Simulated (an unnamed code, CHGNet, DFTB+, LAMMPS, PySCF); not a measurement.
Cohesive energy of cubic BN: levels of theory against measurement

Reference value: 6.76 eV/atom (measured, static lattice: zero-point vibration energy added; as tabulated in Mejia-Rodriguez and Trickey (2018), arXiv:1807.09216).

| level (code) | value (eV/atom) | cell (Å³/atom) | error (eV/atom) |
|---|---|---|---|
| ExTeP BN.extep (LAMMPS) | 6.74 | 5.63 | -0.02 |
| DFTB cp2k-nonscc (DFTB+) | 7.79 | 6.34 | +1.03 |
| CHGNet-r²SCAN | 6.64 | 5.89 | -0.12 |
| LDA (unnamed code) | 8.05 | 5.74 | +1.29 |
| PBE (PySCF) | 6.92 ± 0.05 | 5.96 | +0.16 |
| PBE-D3(BJ) (unnamed code) | 7.15 | 5.86 | +0.39 |
| r²SCAN-D4 (unnamed code) | 6.91 | 5.85 | +0.15 |
| r²SCAN+rVV10 (unnamed code) | 6.94 | 5.86 | +0.18 |
| PBE0 (unnamed code) | 6.84 | 5.82 | +0.08 |
| Hartree–Fock (PySCF) | 4.82 ± 0.09 | 5.81 | -1.94 |
| MP2 (PySCF) | 7.29 ± 0.1 | 5.81 | +0.53 |
| CCSD (PySCF) | 6.80 ± 0.1 | 5.81 | +0.04 |

Leaving aside ExTeP BN.extep (such potentials are often fitted to it), DFTB cp2k-nonscc (doubt noted below), CHGNet-r²SCAN (doubt noted below): Of the ranked levels CCSD (+0.04 eV/atom) and PBE0 (+0.08 eV/atom) come nearest; CCSD's bar of ± 0.1 eV/atom is too wide to set one ahead of the other. Among them Hartree–Fock (-1.94 eV/atom) misses by most. Within 0.3 eV/atom: PBE, r²SCAN-D4, r²SCAN+rVV10, PBE0, CCSD.

A ± on a computed value is a rough bar: the spread of its extrapolation, a floor set from checks against published values, or a statistical error. DFTB cp2k-nonscc: the free atoms are run in the same model without spin. DFTB cp2k-nonscc: this tight-binding set is not self-consistent in the charges. CHGNet-r²SCAN: free atoms can lie outside what these potentials were trained on. Each level is taken at its own relaxed cell. Cutoffs and k meshes differ between the levels. The unnamed code's density-functional and Hartree–Fock values are scalar-relativistic unless marked +SOC, with PAW data made under PBE.

Empirical potentials (ExTeP BN.extep) are fitted to chosen data: where that held the value shown, agreement is built in, and what lay outside the fit can be far off. Machine-learned potentials (CHGNet-r²SCAN) are trained on DFT data: a solid inside that data is no test of them.

Differences are worked out from the printed values.

The unnamed code is an electronic-structure program.
